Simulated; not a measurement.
In DFT-LDA with PAW potentials, Mg in the hcp (Mg type) structure (P6_3/mmc) relaxes to a = 3.147 Å, c = 5.038 Å. Mg has 12 nearest neighbours from 3.11 Å (anticuboctahedral).

Electronic character: metallic (no gap).

Measured, for comparison: V (Å³/atom) 22.65 [static lattice; 0 K; as given in K. Lejaeghere, V. Van Speybroeck, G. Van Oost et al., Critical reviews in solid state and materials sciences (2013), arXiv:1204.2733] against 21.60. The calculation is for a static lattice.

The cell was relaxed with LDA under the symmetry of its start. Axis ratios of metals converge slowly with the k-mesh, so a and c are less sure than the volume.

Potentials: the earlier of the program's two PAW sets. The files were generated under PBE; for other functionals the program regenerates the frozen cores, and for LDA and PBEsol the local potential too.
